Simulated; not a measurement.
With HSE06 in a plane-wave PAW code, BaO in the rock salt structure (Fm-3m) relaxes to a = 5.531 Å. Ba has 6 nearest neighbours from 2.77 Å (octahedral); O has 6 nearest neighbours from 2.77 Å (octahedral).

The Kohn–Sham gap is 3.30 eV (direct). The valence maximum lies at X and the conduction minimum at X (3 equivalent valleys). Gap from HSE06 with spin–orbit coupling: 3.26 eV (at the special points and the edges found without it).

The bulk modulus is 754 kbar. Bader charges are Ba +1.50, O -1.50 e.

Measured, for comparison: gap (eV) 4.40 [temperature not stated; as given in arXiv:2211.14644] against 3.30 (3.26 with spin–orbit coupling); a (Å) 5.540 [room temperature; 300 K; as given in Juan A. Santana, Jaron T. Krogel, Paul R. C. Kent et al., The Journal of Chemical Physics (2016), arXiv:1608.06321] against 5.531; B₀ (GPa) 74.1 [room temperature; 300 K; as given in Juan A. Santana, Jaron T. Krogel, Paul R. C. Kent et al., The Journal of Chemical Physics (2016), arXiv:1608.06321] against 75.4. The calculation is for a static lattice.

The cell was relaxed with HSE06 under the symmetry of its start. The hybrid was solved on a coarse mesh, the path and, where they were found, the r²SCAN edge points; its band edges are the extreme levels among these. Scalar-relativistic: spin–orbit coupling is off unless named, which matters more the heavier the elements.

Potentials: the later of the program's two PAW sets.
